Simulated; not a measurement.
A calculation on rutile PbO2 returned lattice constant a 4.974 Å, lattice parameter c 3.361 Å, equilibrium volume per atom 13.86 Å³/atom, formation enthalpy -0.748 eV/atom.

For reference: lattice constant a 4.958 Å (measured, room temperature, not corrected to a static lattice, sources range from 4.950 to 4.958; as tabulated in Hiroi (2015), arXiv:1503.02262); lattice parameter c 3.388 Å (measured, room temperature, no zero-point or thermal correction; as tabulated in Hiroi (2015), arXiv:1503.02262); formation enthalpy -0.948 eV/atom (measured, 298 K, no zero-point or thermal correction; as tabulated in Friedrich et al. (2018), arXiv:1811.08952).

Which level of theory produced these numbers?
A) PBE
B) PBE-D3(BJ)
C) HSE06
D) rVV10

C, HSE06

The others give: PBE 5.082 Å, 3.443 Å, 14.82 Å³/atom, -0.791 eV/atom; PBE-D3(BJ) 5.028 Å, 3.443 Å, 14.51 Å³/atom, -0.861 eV/atom; rVV10 5.068 Å, 3.493 Å, 14.95 Å³/atom, -0.966 eV/atom.

Unless a cell is named, each level is at its own relaxed cell (HSE06 13.86, PBE 14.82, PBE-D3(BJ) 14.51, rVV10 14.95 Å³/atom).

Caveats: hybrids on metals are sensitive to the k mesh and can open a false gap (HSE06). In the PBE-D3(BJ) structure an interatomic distance lies near a switch of the dispersion term, which can move the relaxed cell. The program's density-functional and Hartree–Fock values are scalar-relativistic unless marked +SOC, with PAW data made under PBE.
